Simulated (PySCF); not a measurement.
## Working out the ionisation energy of B

B [He] 2s2 2p1 (2P) → B⁺ [He] 2s2 (1S). All numbers are calculated (PySCF 2.14, the spin-free X2C one-electron Hamiltonian (Gaussian nucleus), in aug-cc-pCVTZ-DK with one added diffuse shell each of s, p, d, f type (8s7p5d3f, 75 functions)). Frozen: nothing. Energies in hartree (1 hartree = 27.21139 eV):

| part | B (lower) | B⁺ (upper) |
| --- | --- | --- |
| UHF | -24.538931 | -24.243717 |
| CCSD correlation | -0.110933 | -0.104880 |
| (T) | -0.001732 | -0.000536 |

Task: What does Hartree-Fock give?

Result: (-24.243717) − (-24.538931) = 0.295214 hartree = 8.033 eV.

Task: What do CCSD and CCSD(T) give?

Result: The CCSD correlation energies differ by 0.006053 hartree = 0.165 eV and the triples by 0.001196 hartree = 0.033 eV, so CCSD gives 8.198 eV and CCSD(T) 8.231 eV.

Measured between the centres of the two terms (NIST): 8.297 eV, so CCSD(T) (valence and next inner shell) is off by -0.066 eV.

What remains against the reference includes basis incompleteness and higher excitations.
